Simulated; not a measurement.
We consider rock-salt ScN, described by LC-ωPBE (PAW).

Numerical settings: plane-wave cutoff 460 eV, 10×10×10 k mesh, Fermi–Dirac smearing 0.01 eV, scalar-relativistic PAW data made under PBE.

Response to compression and expansion:

```json
[
 {"V (Å³/atom)": "10.674", "P (GPa)": "12.93", "direct gap at Γ (eV)": "8.866", "smallest gap on the k mesh (eV)": "5.309"},
 {"V (Å³/atom)": "10.955", "P (GPa)": "6.03", "direct gap at Γ (eV)": "8.827", "smallest gap on the k mesh (eV)": "5.378"},
 {"V (Å³/atom)": "11.188", "P (GPa)": "0.92", "direct gap at Γ (eV)": "8.793", "smallest gap on the k mesh (eV)": "5.429"},
 {"V (Å³/atom)": "11.517", "P (GPa)": "-5.44", "direct gap at Γ (eV)": "8.743", "smallest gap on the k mesh (eV)": "5.494"},
 {"V (Å³/atom)": "11.798", "P (GPa)": "-10.20", "direct gap at Γ (eV)": "8.698", "smallest gap on the k mesh (eV)": "5.542"}
]
```

The fundamental gap (5.44 eV at the equilibrium volume, on the SCF mesh) lies elsewhere than Γ–Γ.

Measured, for comparison: band gap 0.9 ± 0.1 eV (temperature not stated, not corrected to a static lattice, indirect Γ-X, our sources range from 0.90 to 1.30; as tabulated in Qteish et al. (2006), arXiv:cond-mat/0611435).
